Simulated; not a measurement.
With PBE (plane waves, PAW), BN in the zinc blende structure (F-43m) relaxes to a = 3.624 Å. B has 4 nearest neighbours from 1.57 Å (tetrahedral); N has 4 nearest neighbours from 1.57 Å (tetrahedral). Against the elements it lies at -1.17 eV/atom, with no fitted shifts.

It is gapped at this level: 4.46 eV (indirect). The valence maximum lies at Γ and the conduction minimum at X (3 equivalent valleys). Electrons at the band edge weigh 0.30, 0.30, 0.91 mₑ (principal values).

The bulk modulus is 371 GPa.

Measured, for comparison: gap (eV) 6.20 [room temperature; 300 K; as given in arXiv:1206.3780] against 4.46; a (Å) 3.593 [static lattice; 0 K; as given in Tamar Goldzak, Xiao Wang, Hong-Zhou Ye et al., The Journal of Chemical Physics (2022), arXiv:2208.04865] against 3.624; B₀ (GPa) 410 [static lattice; 0 K; as given in Daniel Mejia-Rodriguez, S. B. Trickey, Physical review. B. (2018), arXiv:1807.09216] against 371. The calculation is for a static lattice.

Symmetry was held in the PBE relaxation. The references are the lowest solids computed at this level, not always the standard phases (solids in place of the gases).

Potentials: the earlier of the program's two PAW sets.
